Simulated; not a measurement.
# BCl₂ (doublet): PBE, BLYP, r2SCAN, B97M-V, PBE0, B3LYP, wB97M-V, B2PLYP over vertical spin and charge gaps, def2-QZVPP, part 2 of 3

Gaussian basis; def2-QZVPP, all electrons in the functionals, frozen cores in the correlation of double hybrids and RPA. The steps go on from the part before.

### Step 14. B97M-V, charge 0, doublet

File in.yaml:

```yaml
crystal:
  periodic: [false, false, false]
  atoms:
    - {symbol: B, position_ang: [0.000000, -0.684100, 0.000000]}
    - {symbol: Cl, position_ang: [0.000000, 0.104304, -1.528646]}
    - {symbol: Cl, position_ang: [0.000000, 0.104304, 1.528646]}
basis:
  gaussian: {orbitals: "def2-QZVPP.json"}
magnetization: {spin_polarized: true, initial_magnetization: 1}
hamiltonian: {xc: {name: B97M-V}}
```

Started as:

```
$ dft run in.yaml --threads 1 --pin off --events-out ev --progress --plain --max-ram 2393MiB
```

The program printed, cut to the lines that bear on the results:

```text
Functional definition: B97M-V
  name "B97M-V"
  cite "Mardirossian & Head-Gordon, J. Chem. Phys. 142, 074111 (2015) doi:10.1063/1.4907719"
  cite "Becke, J. Chem. Phys. 107, 8554 (1997) doi:10.1063/1.475007"
  cite "Vydrov & Van Voorhis, J. Chem. Phys. 133, 244103 (2010) doi:10.1063/1.3521275"
  # Of w^i u^j: cxij and so on, Table III.
[...]
  gx(w, u) = cx00 + cx01*u + cx02*u^2 + (cx10 + cx11*u)*w
[...]
  gos(w, u) = cos00 + cos01*u + cos03*u^3 + cos10*w + cos32*w^3*u^2
[...]
      + integral(e_c_pw_mod_opposite_spin*gos(b97_w_opposite, b97_u_opposite)) + vv10(b, c)
853 factors; their error is unknown
[...]
mean field -25717.11992179 eV, -945.0867254359 hartree, gradient 4.6e-5 eV, S^2 0.754290; 0 other end points of the search recorded, 0 dependent functions left out
reference -25717.11997221 eV, -945.0867272888 hartree; 20, 19 occupied and 177, 178 virtual orbitals, 853 factors
Total energy: -25717.11997221 eV, -945.0867272888 hartree
```

Run time: 31 s. Hardware: 1 thread of Arm Neoverse N1, shared host; peak memory 0.33 GiB.

From the report: ⟨S²⟩ of the determinant 0.754 (pure doublet: 0.75).

### Step 15. B97M-V, charge 0, quartet

in.yaml, as its differences from that of step 14:

```diff
@@ -8,3 +8,3 @@
   gaussian: {orbitals: "def2-QZVPP.json"}
-magnetization: {spin_polarized: true, initial_magnetization: 1}
+magnetization: {spin_polarized: true, initial_magnetization: 3}
 hamiltonian: {xc: {name: B97M-V}}
```

Launched as before.

The program printed, cut to the lines that bear on the results:

```text
Functional definition: B97M-V
  name "B97M-V"
  cite "Mardirossian & Head-Gordon, J. Chem. Phys. 142, 074111 (2015) doi:10.1063/1.4907719"
  cite "Becke, J. Chem. Phys. 107, 8554 (1997) doi:10.1063/1.475007"
  cite "Vydrov & Van Voorhis, J. Chem. Phys. 133, 244103 (2010) doi:10.1063/1.3521275"
  # Of w^i u^j: cxij and so on, Table III.
[...]
  gx(w, u) = cx00 + cx01*u + cx02*u^2 + (cx10 + cx11*u)*w
[...]
  gos(w, u) = cos00 + cos01*u + cos03*u^3 + cos10*w + cos32*w^3*u^2
[...]
      + integral(e_c_pw_mod_opposite_spin*gos(b97_w_opposite, b97_u_opposite)) + vv10(b, c)
853 factors; their error is unknown
[...]
mean field -25711.33580847 eV, -944.8741631918 hartree, gradient 3.3e-6 eV, S^2 3.756542; 11 other end points of the search recorded, 0 dependent functions left out
reference -25711.33586481 eV, -944.8741652625 hartree; 21, 18 occupied and 176, 179 virtual orbitals, 853 factors
Total energy: -25711.33586481 eV, -944.8741652625 hartree
```

It took 3.6 min on 1 thread of Arm Neoverse N1, shared host; peak memory 0.58 GiB.

From the report: ⟨S²⟩ of the determinant 3.757 (pure quartet: 3.75).

From charge 0, doublet: +558.1 kJ/mol.

### Step 16. B97M-V, charge 1, singlet

in.yaml, as its differences from that of step 15:

```diff
@@ -8,3 +8,3 @@
   gaussian: {orbitals: "def2-QZVPP.json"}
-magnetization: {spin_polarized: true, initial_magnetization: 3}
+total_charge: 1
 hamiltonian: {xc: {name: B97M-V}}
```

The command is unchanged.

The program printed, cut to the lines that bear on the results:

```text
Functional definition: B97M-V
  name "B97M-V"
  cite "Mardirossian & Head-Gordon, J. Chem. Phys. 142, 074111 (2015) doi:10.1063/1.4907719"
  cite "Becke, J. Chem. Phys. 107, 8554 (1997) doi:10.1063/1.475007"
  cite "Vydrov & Van Voorhis, J. Chem. Phys. 133, 244103 (2010) doi:10.1063/1.3521275"
  # Of w^i u^j: cxij and so on, Table III.
[...]
  gx(w, u) = cx00 + cx01*u + cx02*u^2 + (cx10 + cx11*u)*w
[...]
  gos(w, u) = cos00 + cos01*u + cos03*u^3 + cos10*w + cos32*w^3*u^2
[...]
      + integral(e_c_pw_mod_opposite_spin*gos(b97_w_opposite, b97_u_opposite)) + vv10(b, c)
853 factors; their error is unknown
[...]
mean field -25708.44344989 eV, -944.7678709747 hartree, gradient 5.3e-6 eV, S^2 0.000000; 0 other end points of the search recorded, 0 dependent functions left out
reference -25708.44349994 eV, -944.7678728139 hartree; 19, 19 occupied and 178, 178 virtual orbitals, 853 factors
Total energy: -25708.44349994 eV, -944.7678728139 hartree
```

Wall time 18 s (1 thread of Arm Neoverse N1, shared host).

From charge 0, doublet: +837.2 kJ/mol.

### Step 17. B97M-V, charge 1, triplet

in.yaml, as its differences from that of step 16:

```diff
@@ -9,2 +9,3 @@
 total_charge: 1
+magnetization: {spin_polarized: true, initial_magnetization: 2}
 hamiltonian: {xc: {name: B97M-V}}
```

Same command.

The program printed, cut to the lines that bear on the results:

```text
Functional definition: B97M-V
  name "B97M-V"
  cite "Mardirossian & Head-Gordon, J. Chem. Phys. 142, 074111 (2015) doi:10.1063/1.4907719"
  cite "Becke, J. Chem. Phys. 107, 8554 (1997) doi:10.1063/1.475007"
  cite "Vydrov & Van Voorhis, J. Chem. Phys. 133, 244103 (2010) doi:10.1063/1.3521275"
  # Of w^i u^j: cxij and so on, Table III.
[...]
  gx(w, u) = cx00 + cx01*u + cx02*u^2 + (cx10 + cx11*u)*w
[...]
  gos(w, u) = cos00 + cos01*u + cos03*u^3 + cos10*w + cos32*w^3*u^2
[...]
      + integral(e_c_pw_mod_opposite_spin*gos(b97_w_opposite, b97_u_opposite)) + vv10(b, c)
853 factors; their error is unknown
[...]
mean field -25705.17303662 eV, -944.6476855037 hartree, gradient 1.1e-5 eV, S^2 2.005373; 4 other end points of the search recorded, 0 dependent functions left out
reference -25705.17309019 eV, -944.6476874722 hartree; 20, 18 occupied and 177, 179 virtual orbitals, 853 factors
Total energy: -25705.17309019 eV, -944.6476874722 hartree
```

Run time: 75 s. Hardware: 1 thread of Arm Neoverse N1, shared host; peak memory 0.52 GiB.

From the report: ⟨S²⟩ of the determinant 2.005 (pure triplet: 2.00).

From charge 0, doublet: +1152.7 kJ/mol.

### Step 18. PBE0, charge 0, doublet

in.yaml, as its differences from that of step 17:

```diff
@@ -8,4 +8,4 @@
   gaussian: {orbitals: "def2-QZVPP.json"}
-total_charge: 1
-magnetization: {spin_polarized: true, initial_magnetization: 2}
-hamiltonian: {xc: {name: B97M-V}}
+magnetization: {spin_polarized: true, initial_magnetization: 1}
+hamiltonian: {xc: {name: PBE0}}
+output: {orbitals: {seedname: orbitals}}
```

The command is unchanged.

The program printed, cut to the lines that bear on the results:

```text
Functional definition: PBE0
  name "PBE0"
  cite "Adamo & Barone, J. Chem. Phys. 110, 6158 (1999) doi:10.1063/1.478522"
  cite "Perdew, Burke & Ernzerhof, Phys. Rev. Lett. 77, 3865 (1996) doi:10.1103/PhysRevLett.77.3865"
  parent pbe
[...]
925 factors; their error is unknown
[...]
mean field -25714.18981570 eV, -944.9790460232 hartree, gradient 1.7e-5 eV, S^2 0.753403; 0 other end points of the search recorded, 0 dependent functions left out
reference -25714.18984213 eV, -944.9790469942 hartree; 20, 19 occupied and 177, 178 virtual orbitals, 925 factors
Total energy: -25714.18984213 eV, -944.9790469942 hartree
```

Run time: 14 s. Hardware: 1 thread of Arm Neoverse N1, shared host; peak memory 0.43 GiB.

From the report: ⟨S²⟩ of the determinant 0.753 (pure doublet: 0.75).

### Step 19. PBE0, charge 0, quartet

in.yaml, as its differences from that of step 18:

```diff
@@ -8,3 +8,3 @@
   gaussian: {orbitals: "def2-QZVPP.json"}
-magnetization: {spin_polarized: true, initial_magnetization: 1}
+magnetization: {spin_polarized: true, initial_magnetization: 3}
 hamiltonian: {xc: {name: PBE0}}
```

The command is unchanged.

The program printed, cut to the lines that bear on the results:

```text
Functional definition: PBE0
  name "PBE0"
  cite "Adamo & Barone, J. Chem. Phys. 110, 6158 (1999) doi:10.1063/1.478522"
  cite "Perdew, Burke & Ernzerhof, Phys. Rev. Lett. 77, 3865 (1996) doi:10.1103/PhysRevLett.77.3865"
  parent pbe
[...]
925 factors; their error is unknown
[...]
mean field -25708.54032125 eV, -944.7714309314 hartree, gradient 4.8e-6 eV, S^2 3.758956; 2 other end points of the search recorded, 0 dependent functions left out
reference -25708.54035146 eV, -944.7714320415 hartree; 21, 18 occupied and 176, 179 virtual orbitals, 925 factors
Total energy: -25708.54035146 eV, -944.7714320415 hartree
```

It took 38 s on 1 thread of Arm Neoverse N1, shared host; peak memory 0.62 GiB.

From the report: ⟨S²⟩ of the determinant 3.759 (pure quartet: 3.75).

From charge 0, doublet: +545.1 kJ/mol.

### Step 20. PBE0, charge 1, singlet

in.yaml, as its differences from that of step 19:

```diff
@@ -8,3 +8,3 @@
   gaussian: {orbitals: "def2-QZVPP.json"}
-magnetization: {spin_polarized: true, initial_magnetization: 3}
+total_charge: 1
 hamiltonian: {xc: {name: PBE0}}
```

Launched as before.

The program printed, cut to the lines that bear on the results:

```text
Functional definition: PBE0
  name "PBE0"
  cite "Adamo & Barone, J. Chem. Phys. 110, 6158 (1999) doi:10.1063/1.478522"
  cite "Perdew, Burke & Ernzerhof, Phys. Rev. Lett. 77, 3865 (1996) doi:10.1103/PhysRevLett.77.3865"
  parent pbe
[...]
925 factors; their error is unknown
[...]
mean field -25705.32454071 eV, -944.6532531762 hartree, gradient 1.4e-5 eV, S^2 0.000000; 0 other end points of the search recorded, 0 dependent functions left out
reference -25705.32456694 eV, -944.6532541403 hartree; 19, 19 occupied and 178, 178 virtual orbitals, 925 factors
Total energy: -25705.32456694 eV, -944.6532541403 hartree
```

Run time: 8 s. Hardware: 1 thread of Arm Neoverse N1, shared host; peak memory 0.36 GiB.

From charge 0, doublet: +855.4 kJ/mol.

### Step 21. PBE0, charge 1, triplet

in.yaml, as its differences from that of step 20:

```diff
@@ -9,2 +9,3 @@
 total_charge: 1
+magnetization: {spin_polarized: true, initial_magnetization: 2}
 hamiltonian: {xc: {name: PBE0}}
```

The command is unchanged.

The program printed, cut to the lines that bear on the results:

```text
Functional definition: PBE0
  name "PBE0"
  cite "Adamo & Barone, J. Chem. Phys. 110, 6158 (1999) doi:10.1063/1.478522"
  cite "Perdew, Burke & Ernzerhof, Phys. Rev. Lett. 77, 3865 (1996) doi:10.1103/PhysRevLett.77.3865"
  parent pbe
[...]
925 factors; their error is unknown
[...]
mean field -25702.21141357 eV, -944.5388478640 hartree, gradient 4.1e-6 eV, S^2 2.007694; 2 other end points of the search recorded, 0 dependent functions left out
reference -25702.21144190 eV, -944.5388489050 hartree; 20, 18 occupied and 177, 179 virtual orbitals, 925 factors
Total energy: -25702.21144190 eV, -944.5388489050 hartree
```

It took 25 s on 1 thread of Arm Neoverse N1, shared host; peak memory 0.44 GiB.

From the report: ⟨S²⟩ of the determinant 2.008 (pure triplet: 2.00).

From charge 0, doublet: +1155.7 kJ/mol.

### Step 22. B3LYP, charge 0, doublet

in.yaml, as its differences from that of step 21:

```diff
@@ -8,5 +8,3 @@
   gaussian: {orbitals: "def2-QZVPP.json"}
-total_charge: 1
-magnetization: {spin_polarized: true, initial_magnetization: 2}
-hamiltonian: {xc: {name: PBE0}}
-output: {orbitals: {seedname: orbitals}}
+magnetization: {spin_polarized: true, initial_magnetization: 1}
+hamiltonian: {xc: {name: B3LYP}}
```

Same command.

The program printed, cut to the lines that bear on the results:

```text
Functional definition: B3LYP
  name "B3LYP"
  cite "Stephens, Devlin, Chabalowski & Frisch, J. Phys. Chem. 98, 11623 (1994) doi:10.1021/j100096a001"
  cite "Becke, Phys. Rev. A 38, 3098 (1988) doi:10.1103/PhysRevA.38.3098"
  cite "Lee, Yang & Parr, Phys. Rev. B 37, 785 (1988) doi:10.1103/PhysRevB.37.785"
  cite "Vosko, Wilk & Nusair, Can. J. Phys. 58, 1200 (1980) doi:10.1139/p80-159"
[...]
899 factors; their error is unknown
[...]
mean field -25724.26010106 eV, -945.3491221842 hartree, gradient 1.2e-5 eV, S^2 0.752626; 0 other end points of the search recorded, 0 dependent functions left out
reference -25724.26030717 eV, -945.3491297587 hartree; 20, 19 occupied and 177, 178 virtual orbitals, 899 factors
Total energy: -25724.26030717 eV, -945.3491297587 hartree
```

Wall time 16 s (1 thread of Arm Neoverse N1, shared host); peak memory 0.42 GiB.

From the report: ⟨S²⟩ of the determinant 0.753 (pure doublet: 0.75).

### Step 23. B3LYP, charge 0, quartet

in.yaml, as its differences from that of step 22:

```diff
@@ -8,3 +8,3 @@
   gaussian: {orbitals: "def2-QZVPP.json"}
-magnetization: {spin_polarized: true, initial_magnetization: 1}
+magnetization: {spin_polarized: true, initial_magnetization: 3}
 hamiltonian: {xc: {name: B3LYP}}
```

Same command.

The program printed, cut to the lines that bear on the results:

```text
Functional definition: B3LYP
  name "B3LYP"
  cite "Stephens, Devlin, Chabalowski & Frisch, J. Phys. Chem. 98, 11623 (1994) doi:10.1021/j100096a001"
  cite "Becke, Phys. Rev. A 38, 3098 (1988) doi:10.1103/PhysRevA.38.3098"
  cite "Lee, Yang & Parr, Phys. Rev. B 37, 785 (1988) doi:10.1103/PhysRevB.37.785"
  cite "Vosko, Wilk & Nusair, Can. J. Phys. 58, 1200 (1980) doi:10.1139/p80-159"
[...]
899 factors; their error is unknown
[...]
mean field -25718.57010896 eV, -945.1400188314 hartree, gradient 2.1e-6 eV, S^2 3.757432; 5 other end points of the search recorded, 0 dependent functions left out
reference -25718.57032480 eV, -945.1400267635 hartree; 21, 18 occupied and 176, 179 virtual orbitals, 899 factors
Total energy: -25718.57032480 eV, -945.1400267635 hartree
```

Run time: 59 s. Hardware: 1 thread of Arm Neoverse N1, shared host; peak memory 0.61 GiB.

From the report: ⟨S²⟩ of the determinant 3.757 (pure quartet: 3.75).

From charge 0, doublet: +549.0 kJ/mol.

### Step 24. B3LYP, charge 1, singlet

in.yaml, as its differences from that of step 23:

```diff
@@ -8,3 +8,3 @@
   gaussian: {orbitals: "def2-QZVPP.json"}
-magnetization: {spin_polarized: true, initial_magnetization: 3}
+total_charge: 1
 hamiltonian: {xc: {name: B3LYP}}
```

Same command.

The program printed, cut to the lines that bear on the results:

```text
Functional definition: B3LYP
  name "B3LYP"
  cite "Stephens, Devlin, Chabalowski & Frisch, J. Phys. Chem. 98, 11623 (1994) doi:10.1021/j100096a001"
  cite "Becke, Phys. Rev. A 38, 3098 (1988) doi:10.1103/PhysRevA.38.3098"
  cite "Lee, Yang & Parr, Phys. Rev. B 37, 785 (1988) doi:10.1103/PhysRevB.37.785"
  cite "Vosko, Wilk & Nusair, Can. J. Phys. 58, 1200 (1980) doi:10.1139/p80-159"
[...]
899 factors; their error is unknown
[...]
mean field -25715.45649944 eV, -945.0255957919 hartree, gradient 6.1e-5 eV, S^2 0.000000; 0 other end points of the search recorded, 0 dependent functions left out
reference -25715.45671278 eV, -945.0256036320 hartree; 19, 19 occupied and 178, 178 virtual orbitals, 899 factors
Total energy: -25715.45671278 eV, -945.0256036320 hartree
```

Run time: 8 s. Hardware: 1 thread of Arm Neoverse N1, shared host; peak memory 0.36 GiB.

From charge 0, doublet: +849.4 kJ/mol.

### Step 25. B3LYP, charge 1, triplet

in.yaml, as its differences from that of step 24:

```diff
@@ -9,2 +9,3 @@
 total_charge: 1
+magnetization: {spin_polarized: true, initial_magnetization: 2}
 hamiltonian: {xc: {name: B3LYP}}
```

Same command.

The program printed, cut to the lines that bear on the results:

```text
Functional definition: B3LYP
  name "B3LYP"
  cite "Stephens, Devlin, Chabalowski & Frisch, J. Phys. Chem. 98, 11623 (1994) doi:10.1021/j100096a001"
  cite "Becke, Phys. Rev. A 38, 3098 (1988) doi:10.1103/PhysRevA.38.3098"
  cite "Lee, Yang & Parr, Phys. Rev. B 37, 785 (1988) doi:10.1103/PhysRevB.37.785"
  cite "Vosko, Wilk & Nusair, Can. J. Phys. 58, 1200 (1980) doi:10.1139/p80-159"
[...]
899 factors; their error is unknown
[...]
mean field -25712.34060345 eV, -944.9110887265 hartree, gradient 1.4e-5 eV, S^2 2.006073; 1 other end points of the search recorded, 0 dependent functions left out
reference -25712.34081889 eV, -944.9110966438 hartree; 20, 18 occupied and 177, 179 virtual orbitals, 899 factors
Total energy: -25712.34081889 eV, -944.9110966438 hartree
```

It took 35 s on 1 thread of Arm Neoverse N1, shared host; peak memory 0.6 GiB.

From the report: ⟨S²⟩ of the determinant 2.006 (pure triplet: 2.00).

From charge 0, doublet: +1150.1 kJ/mol.

[end of part 2 of 3]
